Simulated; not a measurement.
According to r²SCAN in a plane-wave PAW code, Ta in the bcc (W type) structure (Im-3m) relaxes to a = 3.305 Å.

Electronic character: metallic (no gap). Gap from r²SCAN with spin–orbit coupling: none (metallic).

The bulk modulus is 202 GPa. The relaxed-ion elastic constants in GPa are C11 = 275, C12 = 166, C44 = 74.4. The elastic constants imply a Debye temperature near 253 K.

Measured, for comparison: a (Å) 3.299 [static lattice; 0 K; as given in Daniel Mejia-Rodriguez, S. B. Trickey, Physical review. B. (2018), arXiv:1807.09216] against 3.305; B₀ (GPa) 198 [static lattice; 0 K; as given in H. Levämäki, M. P. J. Punkkinen, K. Kokko et al., Physical Review B (2014), arXiv:1402.3671] against 202; C11 (GPa) 266 [0 K or low temperature; 0 K; as given in Rui Wang, Xiaoxiao Ma, Linfeng Zhang et al., Physical Review Materials (2022), arXiv:2209.12322] against 275. The calculation is for a static lattice.

The cell was relaxed with r²SCAN under the symmetry of its start. No spin polarisation was allowed. As this level gives no gap, shear constants depend on the k-mesh and smearing (Fermi–Dirac, 0.1 eV here). Scalar-relativistic: spin–orbit coupling is off unless named, which matters more the heavier the elements.

Potentials: the earlier of the program's two PAW sets. The files were generated under PBE; for other functionals the program regenerates the frozen cores, and for LDA and PBEsol the local potential too.
